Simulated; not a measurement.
Results of HSE06 (plane waves, PAW) for cubic perovskite KTaO3.

Numerical settings: plane-wave cutoff 460 eV, 6×6×6 k mesh, Fermi–Dirac smearing 0.01 eV, scalar-relativistic PAW data made under PBE.

Computed points:

```csv
V (Å³/atom),E − E_lowest (meV/atom),P (GPa)
12.022,23.37,12.45
12.338,5.37,5.93
12.776,0.00,-1.76
12.971,3.99,-4.75
13.287,17.76,-9.11
```

### Question
Estimate the bulk modulus from the pressures at 12.338 and 12.776 Å³/atom, and compare it with a fit to all energies.

### Answer
B = −V dP/dV. Between V = 12.338 and 12.776 Å³/atom, dP/dV = (-1.76 − (5.93))/(12.776 − 12.338) = -17.6 GPa per Å³/atom; at the midpoint 12.557 Å³/atom this gives B ≈ 220 GPa. The third-order Birch–Murnaghan fit gives V0 = 12.668 Å³/atom, B0 = 212 GPa, B′ = 4.4, which lies 4 % below that estimate.

Measured, for comparison: bulk modulus 220 GPa (temperature not stated, not corrected to a static lattice; as tabulated in Tinte et al. (1998), arXiv:cond-mat/9809379). Computed less measured: bulk modulus -3.6 %.

Note: the relaxation could not lower the start's symmetry, so the cell can be a saddle point above a distorted one.

Spin–orbit coupling is not included.
